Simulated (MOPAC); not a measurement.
# H2S2 (SMILES SS) at PM6-D3H4

Wanted: a geometry optimisation of H2S2. 

The results are computed with MOPAC 23.2.5.

19 further runs of the same task are left out: 19 set aside as unsound or not needed.

### Step 1. The system as given

H2S2: 4 atoms, total charge 0, spin state singlet. As SMILES, `SS`. All atoms were displaced at random from a relaxed shape. The run starts from this shape.

Bond lengths: S1–S2 2.069 Å, S1–H3 1.359 Å, S2–H4 1.353 Å. Angles: S1–S2–H4 96.5°, S2–S1–H3 97.1°.

### Step 2. A structure relaxation at PM6-D3H4

run.mop reads:

```
PM6-D3H4 CYCLES=300 CHARGE=0 MULLIK GNORM=0.02 GRADIENTS DISP THREADS=1 AUX(PRECISION=6)
PM6-D3H4 optimise
SS
S      0.783180    -0.802926     0.134281
S      0.033392     1.125516     0.095392
H     -0.204764    -1.351334     0.889650
H     -0.594052     1.021057    -1.098760
```

Launch:

```
$ mopac run.mop
```

Q: Predict the results. Wanted: total energy at the end; dipole moment; HOMO energy; LUMO energy; HOMO–LUMO gap; dispersion energy; heat of formation.

Computed results:

Level: PM6-D3H4.

| quantity | value |
| --- | --- |
| total energy at the end | -13.82450 Eh |
| dipole moment | 1.43 D |
| HOMO energy | -9.54 eV |
| LUMO energy | -1.40 eV |
| HOMO–LUMO gap | 8.14 eV |
| dispersion energy | -0.18 kJ/mol |
| heat of formation | 1.7 kcal/mol |

**Reading.** At the final geometry: Bond lengths: S1–S2 2.066 Å, S1–H3 1.350 Å, S2–H4 1.350 Å. Angles: S1–S2–H4 101.8°, S2–S1–H3 101.8°. The optimisation took 25 steps and changed the energy by -0.028 eV. The measured heat of formation at 298 K is 3.7 kcal/mol (CRC Handbook of Chemistry and Physics); the method is off by -2.0 kcal/mol.

**Sources of the measured values.**

From CRC Handbook of Chemistry and Physics, for the gas at 298.15 K: heat of formation 3.7 kcal/mol.

Cost: the MOPAC run behind this (4 atoms in its input) took 0.08 s on one thread of Arm Neoverse V1. The host was shared, so the time is rough.
